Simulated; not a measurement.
With the unnamed program at the r²SCAN+D4 level (PAW), Au in the fcc (Cu type) structure (Fm-3m) relaxes to a = 4.109 Å. Au has 12 nearest neighbours from 2.91 Å (cuboctahedral).

Electronic character: metallic (no gap).

An equation-of-state fit gives a bulk modulus of 161 GPa. The relaxed-ion elastic constants in GPa are C11 = 177, C12 = 154, C44 = 28.6. The elastic constants imply a Debye temperature near 134 K.

Measured, for comparison: a (Å) 4.062 [static lattice; 0 K; as given in Daniel Mejia-Rodriguez, S. B. Trickey, Physical review. B. (2018), arXiv:1807.09216] against 4.109; B₀ (GPa) 182 [static lattice; 0 K; as given in Daniel Mejia-Rodriguez, S. B. Trickey, Physical review. B. (2018), arXiv:1807.09216] against 161; C11 (GPa) 202 [0 K or low temperature; 0 K; as given in Cristiano Malica, Andrea Dal Corso, Journal of Physics Condensed Matter (2021), arXiv:2109.00459] against 177. The calculation is for a static lattice.

Symmetry was held in the r²SCAN+D4 relaxation. The pairwise dispersion correction was not fitted to metals. As this level gives no gap, shear constants depend on the k-mesh and smearing (Fermi–Dirac, 0.1 eV here). Spin–orbit coupling is left out wherever it is not named.

Potentials: the later of the program's two PAW sets.
